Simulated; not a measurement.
With PBE in a plane-wave PAW code, Al4C3 in the trigonal phase (R-3m; Al on 6c, Al on 6c, C on 6c, C on 3a) relaxes to a = 3.355 Å, c = 25.122 Å. C on 3a has 6 nearest neighbours from 2.18 Å (octahedral). Against the elements it lies at -0.089 eV/atom, with no fitted shifts.

It is gapped at this level: 1.33 eV (indirect). The valence maximum lies at Γ and the conduction minimum at L (3 equivalent valleys).

Measured, for comparison: ΔH_f (eV/atom) -0.32 [room temperature; 298 K; as given in Amanda Wang, Ryan Kingsbury, Matthew McDermott et al., Scientific Reports (2021), doi:10.1038/s41598-021-94550-5] against -0.09. The calculation is for a static lattice.

The first step of the workflow began from a Materials Project structure, measured or hypothetical; the Crystallography Open Database files this formula in space group No. 166, but the cells were not matched. Its standing as an ambient phase is unchecked. The PBE relaxation kept the symmetry of its start; whether a distortion lowers the energy is not shown. The references are the lowest solids computed at this level, not always the standard phases.

Potentials: the later of the program's two PAW sets.
